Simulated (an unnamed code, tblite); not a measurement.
## Fluorite CaF2, band gap

Reference value: 11.8 eV (measured, temperature not stated, not corrected to a static lattice, indirect, our sources range from 11.80 to 12.00; as tabulated in Cadelano and Cappellini (2011), arXiv:1107.5962).

```tsv
level (code)	value (eV)	cell (Å³/atom)
GFN1-xTB (tblite)	1.04	11.30
LDA (unnamed code)	___	13.59
PBE (unnamed code)	7.30 (indirect)	13.59
rVV10 (unnamed code)	6.83 (indirect)	13.68
r²SCAN+rVV10 (unnamed code)	___	13.25
HSE06-D3(BJ) (unnamed code)	9.53 (indirect)	13.25
Hartree–Fock (unnamed code)	18.97 (indirect)	13.59
G0W0@PBE (unnamed code)	___	13.61
G0W0@PBEsol+SOC (unnamed code)	11.07	13.59
```

Problem. What belongs in the gaps?

Solution. 
- LDA (unnamed code), value (eV): 6.92 (indirect)
- r²SCAN+rVV10 (unnamed code), value (eV): 7.97 (indirect)
- G0W0@PBE (unnamed code), value (eV): 11.02 (indirect)

Differences against the reference: GFN1-xTB -10.76 eV, LDA -4.88 eV, PBE -4.50 eV, rVV10 -4.97 eV, r²SCAN+rVV10 -3.83 eV, HSE06-D3(BJ) -2.27 eV, Hartree–Fock +7.17 eV, G0W0@PBE -0.78 eV, G0W0@PBEsol+SOC -0.73 eV.

Leaving aside GFN1-xTB (doubt noted below): Once the reference is moved by up to 0.83 eV (a margin picked here for doubts on the reference and the settings, and for temperature and zero-point motion) and values within 0.03 eV count as equal, the nearest can be G0W0@PBEsol+SOC (-0.73 eV) or G0W0@PBE (-0.78 eV). Farthest off among them: Hartree–Fock (+7.17 eV).

Density-functional gaps are differences of (generalised) Kohn–Sham levels of a static lattice; semilocal ones lie below quasiparticle gaps as a rule. Measured gaps hold zero-point and thermal shifts unless a correction is named.  GFN1-xTB: the gap is read on the k mesh or supercell of the run alone and can be too large. GFN1-xTB: the method was fitted mainly to molecules. G0W0@PBEsol+SOC: spin–orbit coupling enters as the shift of the gap found with a semilocal functional. Values are at the measured cell; GFN1-xTB at the level's own equilibrium cell; rVV10 at the level's own equilibrium cell; r²SCAN+rVV10 at the level's own relaxed cell; HSE06-D3(BJ) at the level's own equilibrium cell. Cutoffs and k meshes differ between the levels. The unnamed code's density-functional and Hartree–Fock values are scalar-relativistic unless marked +SOC, with PAW data made under PBE.

Differences are worked out from the printed values.
